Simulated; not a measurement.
**H₃O (doublet): correlated methods under varied settings at distance H1–H2 along a hydrogen transfer = 0.886 Å**

What do other methods and options give for H₃O (doublet) at this geometry, and how long do they take?

Method: the settings change from run to run; program: unnamed code, Gaussian basis.

6 further runs of the same task are left out: 6 that didn't finish.

## (1) The system

The geometry derives from fragments relaxed apart (PBE0/def2-TZVP) and kept rigid, so it is no stationary point. A hydrogen atom is moved between rigid fragments.

4 atoms, charge 0, spin multiplicity 2.

Atoms are counted from 1 here; the program's logs count them from 0.

Bond lengths: O3–H4 0.973 Å.

## (2) CCSD(T) on ROHF/6-31G

Contents of in.yaml:

```yaml
crystal:
  periodic: [false, false, false]
  atoms:
    - {symbol: H, position_ang: [-2.053083, 0.049803, 0.000000]}
    - {symbol: H, position_ang: [-1.167083, 0.049803, 0.000000]}
    - {symbol: O, position_ang: [0.175917, 0.049803, 0.000000]}
    - {symbol: H, position_ang: [0.427776, -0.890147, 0.000000]}
basis:
  gaussian: {orbitals: 6-31G}
magnetization: {spin_polarized: false, initial_magnetization: 1}
correlation: {method: ccsd_t, electrons: all, diis_vectors: 1}
accuracy: high
scf: {omitted_lower_state_checks: [cluster_reference]}
```

Started as:

```sh
> dft run in.yaml --threads 1 --pin off --events-out ev --progress --plain --max-ram 2393MiB
```

The program printed, cut to the lines that bear on the results:

```text
Functional definition: HF
  name "HF"
  cite "Fock, Z. Phys. 61, 126 (1930) doi:10.1007/BF01340294"
  parent pbe
[...]
279 factors; integrals over basis functions are off by at most 5.0e-9 eV
[...]
mean field -2080.15443718 eV, -76.4442655871 hartree, gradient 1.4e-8 eV, S^2 0.750000; 6 other end points of the search recorded, 0 dependent functions left out
reference -2080.15443718 eV, -76.4442655871 hartree; 6, 5 occupied and 9, 10 virtual orbitals, 279 factors
second order -3.26765969 eV of doubles, -0.08482467 eV of singles
cycle   1  -3.61128271 eV  change   -2.5e-1 eV  update   6.8e-2
[...]
cycle  37  -3.94005012 eV  change   8.6e-10 eV  update  7.5e-10
perturbative correction -0.04009707 eV, -0.0014735400 hartree
Total energy: -2084.13458436 eV, -76.5905332982 hartree
Checks for a lower state left out: cluster_reference
```

Run time: 0.45 s. Hardware: 1 thread of Arm Neoverse V1, shared host.

From the report: correlation -3.9801 eV; T1 0.041; largest double amplitude 0.08.

## (3) CCSD on ROHF/STO-3G

in.yaml: that of step 2 with these lines changed.

```diff
@@ -8,6 +8,6 @@
 basis:
-  gaussian: {orbitals: 6-31G}
+  gaussian: {orbitals: STO-3G}
 magnetization: {spin_polarized: false, initial_magnetization: 1}
-correlation: {method: ccsd_t, electrons: all, diis_vectors: 1}
-accuracy: high
-scf: {omitted_lower_state_checks: [cluster_reference]}
+hamiltonian: {pseudopotentials: {relativity: none}}
+correlation: {method: ccsd, electrons: outside_noble_gas}
+scf: {lower_state_search: off}
```

Same command.

The program printed, cut to the lines that bear on the results:

```text
Functional definition: HF
  name "HF"
  cite "Fock, Z. Phys. 61, 126 (1930) doi:10.1007/BF01340294"
  parent pbe
[...]
103 factors; integrals over basis functions are off by at most 1.5e-5 eV
[...]
mean field -2052.61265840 eV, -75.4321238854 hartree, gradient 2.9e-6 eV, S^2 0.750000; 0 other end points of the search recorded, 0 dependent functions left out
1 core orbitals not correlated: weight in the atoms' cores, before any rotation towards them, 1.000 or more for the frozen orbitals, at most 0.000 for the correlated occupied ones
reference -2052.61265840 eV, -75.4321238854 hartree; 5, 4 occupied and 2, 3 virtual orbitals, 103 factors
second order -1.00142478 eV of doubles, -0.05190319 eV of singles
cycle   1  -1.39837875 eV  change   -3.4e-1 eV  update   5.0e-2
[...]
cycle  10  -1.64325943 eV  change   -3.7e-6 eV  update   6.1e-6
Total energy: -2054.25591783 eV, -75.4925125556 hartree
Checks for a lower state left out: stability, starts, cluster_reference, orbital_swaps, neighbouring_geometries, increment
```

Wall time 0.09 s (1 thread of Arm Neoverse V1, shared host).

From the report: correlation -1.6433 eV; T1 0.024; largest double amplitude 0.09.

## (4) MRCISD+Q(9,7)/6-31G

Contents of in.yaml:

```yaml
crystal:
  periodic: [false, false, false]
  atoms:
    - {symbol: H, position_ang: [-2.053083, 0.049803, 0.000000]}
    - {symbol: H, position_ang: [-1.167083, 0.049803, 0.000000]}
    - {symbol: O, position_ang: [0.175917, 0.049803, 0.000000]}
    - {symbol: H, position_ang: [0.427776, -0.890147, 0.000000]}
basis:
  gaussian: {orbitals: 6-31G}
magnetization: {spin_polarized: false, initial_magnetization: 1}
hamiltonian: {pseudopotentials: {relativity: scalar}}
correlation: {method: fic_mrcisd_q, electrons: outside_noble_gas, active_space: {window: {electrons: 9, orbitals: 7}, states: [{multiplicity: 2, weights: [0.5, 1]}, {multiplicity: 4, weights: [1]}]}}
accuracy: high
```

The command is unchanged.

The program printed, cut to the lines that bear on the results:

```text
Functional definition: HF
  name "HF"
  cite "Fock, Z. Phys. 61, 126 (1930) doi:10.1007/BF01340294"
  parent pbe
[...]
279 factors; integrals over basis functions are off by at most 5.6e-9 eV
[...]
mean field -2081.48720798 eV, -76.4932440107 hartree, gradient 1.5e-8 eV, S^2 0.750000; 6 other end points of the search recorded, 0 dependent functions left out
reference -2081.48720798 eV, -76.4932440107 hartree; 6, 5 occupied and 9, 10 virtual orbitals, 279 factors
state -2082.60334442 eV, -76.5342612683 hartree
state -2081.92764612 eV, -76.5094298136 hartree
contracted CI cycle   1: correlation 0.00000000 eV, 0.0000000000 hartree, residual 1.54e1 eV
contracted CI cycle   2: correlation -2.52279759 eV, -0.0927111012 hartree, residual 3.59e0 eV
contracted CI cycle   3: correlation -2.67613874 eV, -0.0983462848 hartree, residual 8.77e-1 eV
[...]
contracted CI cycle   3: correlation -2.40917879 eV, -0.0885356877 hartree, residual 6.29e-1 eV
contracted CI cycle   4: correlation -2.41474216 eV, -0.0887401375 hartree, residual 1.31e-1 eV
contracted CI cycle   5: correlation -2.41497598 eV, -0.0887487305 hartree, residual 2.76e-2 eV
contracted CI cycle   6: correlation -2.41498588 eV, -0.0887490942 hartree, residual 5.93e-3 eV
contracted CI cycle   7: correlation -2.41498634 eV, -0.0887491109 hartree, residual 1.13e-3 eV
contracted CI cycle   8: correlation -2.41498635 eV, -0.0887491115 hartree, residual 2.26e-4 eV
contracted CI cycle   9: correlation -2.41498635 eV, -0.0887491115 hartree, residual 4.41e-5 eV
contracted CI cycle  10: correlation -2.41498635 eV, -0.0887491115 hartree, residual 9.27e-6 eV
contracted CI cycle  11: correlation -2.41498635 eV, -0.0887491115 hartree, residual 1.94e-6 eV
state -2074.86870038 eV, -76.2500183426 hartree; corrected -2077.36662244 eV, -76.3418152850 hartree
Total energy: -2081.81800627 eV, -76.5054006235 hartree
Relativity: scalar
```

Run time: 1.9 s. Hardware: 1 thread of Arm Neoverse V1, shared host.

From the report: 390 determinants; active occupations (of the averaged states) 2.00, 1.98, 1.97, 1.40, 1.20, 0.42, 0.04.

## (5) CISD/6-31G

Contents of in.yaml:

```yaml
crystal:
  periodic: [false, false, false]
  atoms:
    - {symbol: H, position_ang: [-2.053083, 0.049803, 0.000000]}
    - {symbol: H, position_ang: [-1.167083, 0.049803, 0.000000]}
    - {symbol: O, position_ang: [0.175917, 0.049803, 0.000000]}
    - {symbol: H, position_ang: [0.427776, -0.890147, 0.000000]}
basis:
  gaussian: {orbitals: 6-31G}
magnetization: {spin_polarized: false, initial_magnetization: 1}
correlation: {active_space: {ras: {orbitals: [5, 1, 9], electrons: 11, max_holes: 2, max_particles: 2}, fixed_orbitals: true}}
```

The command is unchanged.

The program printed:

```text
Functional definition: HF
  name "HF"
  cite "Fock, Z. Phys. 61, 126 (1930) doi:10.1007/BF01340294"
  parent pbe
  exchange = exact_x
  correlation = 0
171 factors; integrals over basis functions are off by at most 9.2e-4 eV
mean field evaluation 1: about -2077.7359 eV, gradient 2.5e1 eV
mean field evaluation 2: about -2077.7368 eV, gradient 2.5e1 eV
mean field evaluation 4: about -2079.8490 eV, gradient 3.1e0 eV
mean field evaluation 8: about -2080.1525 eV, gradient 2.1e-1 eV
mean field evaluation 16: about -2079.7377 eV, gradient 6.1e-2 eV
mean field evaluation 32: about -2079.9119 eV, gradient 3.0e0 eV
mean field -2080.15438867 eV, -76.4442638043 hartree, gradient 2.3e-6 eV, S^2 0.750000; 6 other end points of the search recorded, 0 dependent functions left out
reference -2080.15438867 eV, -76.4442638043 hartree; 6, 5 occupied and 9, 10 virtual orbitals, 171 factors
state -2083.87170336 eV, -76.5808725995 hartree
Total energy: -2083.87170336 eV, -76.5808725995 hartree
```

It took 0.39 s on 1 thread of Arm Neoverse V1, shared host.

From the report: 3,331 determinants.

## (6) CASCI(3,8)/cc-pVDZ

in.yaml: that of step 5 with these lines changed.

```diff
@@ -8,4 +8,5 @@
 basis:
-  gaussian: {orbitals: 6-31G}
+  gaussian: {orbitals: cc-pVDZ}
 magnetization: {spin_polarized: false, initial_magnetization: 1}
-correlation: {active_space: {ras: {orbitals: [5, 1, 9], electrons: 11, max_holes: 2, max_particles: 2}, fixed_orbitals: true}}
+correlation: {active_space: {window: {electrons: 3, orbitals: 8}, fixed_orbitals: true}}
+output: {forces: true}
```

Launched as before.

The program printed, cut to the lines that bear on the results:

```text
Functional definition: HF
  name "HF"
  cite "Fock, Z. Phys. 61, 126 (1930) doi:10.1007/BF01340294"
  parent pbe
[...]
258 factors; integrals over basis functions are off by at most 1.5e-3 eV
[...]
mean field -2081.05563213 eV, -76.4773838907 hartree, gradient 5.4e-6 eV, S^2 0.750000; 6 other end points of the search recorded, 0 dependent functions left out
reference -2081.05563213 eV, -76.4773838907 hartree; 6, 5 occupied and 23, 24 virtual orbitals, 258 factors
state -2081.07118223 eV, -76.4779553462 hartree
[...]
Total energy: -2081.07118223 eV, -76.4779553462 hartree
Atom 0 at    -2.053083     0.049803     0.000000 Å, force     2.322542    -0.221367    -0.000000 eV/Å
Atom 1 at    -1.167083     0.049803     0.000000 Å, force    -4.331707     0.253199     0.000000 eV/Å
Atom 2 at     0.175917     0.049803     0.000000 Å, force     2.368888    -0.765336     0.000000 eV/Å
Atom 3 at     0.427776    -0.890147     0.000000 Å, force    -0.359723     0.733505    -0.000000 eV/Å
Dipole moment:     0.154911    -0.351736    -0.000000 e Å
```

Wall time 0.21 s (1 thread of Arm Neoverse V1, shared host).

From the report: 154 determinants; active occupations 2.00, 1.00, 0.00, 0.00, 0.00, 0.00, 0.00, 0.00.

## (7) CCSD(T) on ROHF/aug-cc-pVDZ

in.yaml: that of step 6 with these lines changed.

```diff
@@ -8,5 +8,4 @@
 basis:
-  gaussian: {orbitals: cc-pVDZ}
+  gaussian: {orbitals: aug-cc-pVDZ}
 magnetization: {spin_polarized: false, initial_magnetization: 1}
-correlation: {active_space: {window: {electrons: 3, orbitals: 8}, fixed_orbitals: true}}
-output: {forces: true}
+correlation: {method: ccsd_t, electrons: outside_noble_gas}
```

Launched as before.

The program printed, cut to the lines that bear on the results:

```text
Functional definition: HF
  name "HF"
  cite "Fock, Z. Phys. 61, 126 (1930) doi:10.1007/BF01340294"
  parent pbe
[...]
469 factors; integrals over basis functions are off by at most 1.4e-3 eV
[...]
mean field -2081.30942468 eV, -76.4867105948 hartree, gradient 2.0e-6 eV, S^2 0.750000; 6 other end points of the search recorded, 0 dependent functions left out
[...]
determinant -2081.30942468 eV, -76.4867105948 hartree, with singles and doubles -2087.98215976 eV, -76.7319290859 hartree
determinant -2080.84645348 eV, -76.4696967170 hartree, with singles and doubles -2086.95315509 eV, -76.6941138621 hartree
1 core orbitals not correlated: weight in the atoms' cores, before any rotation towards them, 1.000 or more for the frozen orbitals, at most 0.000 for the correlated occupied ones
reference -2081.30942468 eV, -76.4867105948 hartree; 5, 4 occupied and 44, 45 virtual orbitals, 469 factors
second order -5.80680916 eV of doubles, -0.14082103 eV of singles
cycle   1  -6.64521149 eV  change   -2.7e-1 eV  update   2.4e-2
[...]
cycle  12  -6.68002065 eV  change    4.5e-6 eV  update   3.2e-6
perturbative correction -0.16017451 eV, -0.0058863047 hartree
Total energy: -2088.14961984 eV, -76.7380831305 hartree
```

It took 1.8 s on 1 thread of Arm Neoverse V1, shared host.

From the report: correlation -6.8402 eV; T1 0.052; largest double amplitude 0.04.

## (8) BCCD(T) on ROHF/6-31G

in.yaml: that of step 7 with these lines changed.

```diff
@@ -8,4 +8,5 @@
 basis:
-  gaussian: {orbitals: aug-cc-pVDZ}
+  gaussian: {orbitals: 6-31G}
 magnetization: {spin_polarized: false, initial_magnetization: 1}
-correlation: {method: ccsd_t, electrons: outside_noble_gas}
+correlation: {method: bccd_t, electrons: all}
+output: {forces: true}
```

Launched as before.

The program printed, cut to the lines that bear on the results:

```text
Functional definition: HF
  name "HF"
  cite "Fock, Z. Phys. 61, 126 (1930) doi:10.1007/BF01340294"
  parent pbe
[...]
171 factors; integrals over basis functions are off by at most 9.2e-4 eV
[...]
mean field -2080.15438867 eV, -76.4442638043 hartree, gradient 2.3e-6 eV, S^2 0.750000; 6 other end points of the search recorded, 0 dependent functions left out
[...]
determinant -2080.15438867 eV, -76.4442638043 hartree, with singles and doubles -2084.09353591 eV, -76.5890247955 hartree
determinant -2079.73754268 eV, -76.4289449966 hartree, with singles and doubles -2083.17030637 eV, -76.5550967356 hartree
reference -2080.15438867 eV, -76.4442638043 hartree; 6, 5 occupied and 9, 10 virtual orbitals, 171 factors
second order -3.26757237 eV of doubles, -0.08482561 eV of singles
cycle   1  -3.93806511 eV  change    1.1e-3 eV  update   1.5e-2
[...]
cycle  14  -3.93130351 eV  change    8.1e-8 eV  update   1.6e-7
perturbative correction -0.04824680 eV, -0.0017730371 hartree
[...]
Total energy: -2084.13393897 eV, -76.5905095806 hartree
Atom 0 at    -2.053083     0.049803     0.000000 Å, force     0.939719    -0.146817    -0.000000 eV/Å
Atom 1 at    -1.167083     0.049803     0.000000 Å, force    -1.357596     0.126640    -0.000000 eV/Å
Atom 2 at     0.175917     0.049803     0.000000 Å, force     0.309644     1.048178    -0.000000 eV/Å
Atom 3 at     0.427776    -0.890147     0.000000 Å, force     0.108233    -1.028001    -0.000000 eV/Å
Dipole moment:    -0.026219    -0.402238     0.000000 e Å
```

Wall time 0.63 s (1 thread of Arm Neoverse V1, shared host).

From the report: correlation -3.9796 eV; largest double amplitude 0.08.

## (9) BCCD on UHF/def2-SVP

in.yaml: that of step 8 with these lines changed.

```diff
@@ -8,5 +8,5 @@
 basis:
-  gaussian: {orbitals: 6-31G}
-magnetization: {spin_polarized: false, initial_magnetization: 1}
-correlation: {method: bccd_t, electrons: all}
+  gaussian: {orbitals: def2-SVP}
+magnetization: {spin_polarized: true, initial_magnetization: 1}
+correlation: {method: bccd, electrons: all}
 output: {forces: true}
```

The command is unchanged.

The program printed, cut to the lines that bear on the results:

```text
Functional definition: HF
  name "HF"
  cite "Fock, Z. Phys. 61, 126 (1930) doi:10.1007/BF01340294"
  parent pbe
[...]
285 factors; integrals over basis functions are off by at most 1.4e-3 eV
[...]
mean field -2079.45927601 eV, -76.4187188851 hartree, gradient 3.3e-6 eV, S^2 0.790240; 6 other end points of the search recorded, 0 dependent functions left out
determinant -2079.45927601 eV, -76.4187188851 hartree, with singles and doubles -2085.37337048 eV, -76.6360578484 hartree
determinant -2078.89196334 eV, -76.3978705292 hartree, with singles and doubles -2084.51466902 eV, -76.6045011516 hartree
reference -2079.45927601 eV, -76.4187188851 hartree; 6, 5 occupied and 23, 24 virtual orbitals, 285 factors
second order -5.27610226 eV of doubles, -0.00000000 eV of singles
cycle   1  -5.90078670 eV  change    1.3e-2 eV  update   7.9e-3
[...]
cycle  13  -5.90118993 eV  change    9.9e-8 eV  update   2.2e-7
[...]
Total energy: -2085.36046593 eV, -76.6355836149 hartree
Atom 0 at    -2.053083     0.049803     0.000000 Å, force     0.914057    -0.163846     0.000000 eV/Å
Atom 1 at    -1.167083     0.049803     0.000000 Å, force    -0.771802     0.012976    -0.000000 eV/Å
Atom 2 at     0.175917     0.049803     0.000000 Å, force     0.198627     0.259560    -0.000000 eV/Å
Atom 3 at     0.427776    -0.890147     0.000000 Å, force    -0.340883    -0.108689    -0.000000 eV/Å
Dipole moment:    -0.009156    -0.335484     0.000000 e Å
```

Run time: 1.6 s. Hardware: 1 thread of Arm Neoverse V1, shared host.

From the report: ⟨S²⟩ of the determinant 0.790 (pure doublet: 0.75); correlation -5.9012 eV; largest double amplitude 0.06.

## (10) The runs in one table

| level | correlated | functions | energy (eV) | time |
| --- | --- | --- | --- | --- |
| CCSD(T) on ROHF/6-31G | all | 15 | -2084.1346 | 0.45 s |
| CCSD on ROHF/STO-3G | outside noble gas | 8 | -2054.2559 | 0.09 s |
| MRCISD+Q(9,7)/6-31G (mean of several states, relativity set) | outside noble gas | 15 | -2081.8180 | 1.9 s |
| CISD/6-31G | all | 15 | -2083.8717 | 0.39 s |
| CASCI(3,8)/cc-pVDZ |  | 29 | -2081.0712 | 0.21 s |
| CCSD(T) on ROHF/aug-cc-pVDZ | outside noble gas | 50 | -2088.1496 | 1.8 s |
| BCCD(T) on ROHF/6-31G | all | 15 | -2084.1339 | 0.63 s |
| BCCD on UHF/def2-SVP | all | 29 | -2085.3605 | 1.6 s |

## (11) Summary of results

| quantity | value |
| --- | --- |
| runs | 8 |
| quickest | CCSD on ROHF/STO-3G, 0.09 s |
| slowest | MRCISD+Q(9,7)/6-31G (mean of several states, relativity set), 1.9 s |

**Reading.** Total energies in different bases, with other cores or another treatment of relativity can't be set against each other. MRCISD+Q(9,7)/6-31G (mean of several states, relativity set) took 21 times as long as CCSD on ROHF/STO-3G; the jobs differ in more than the method.
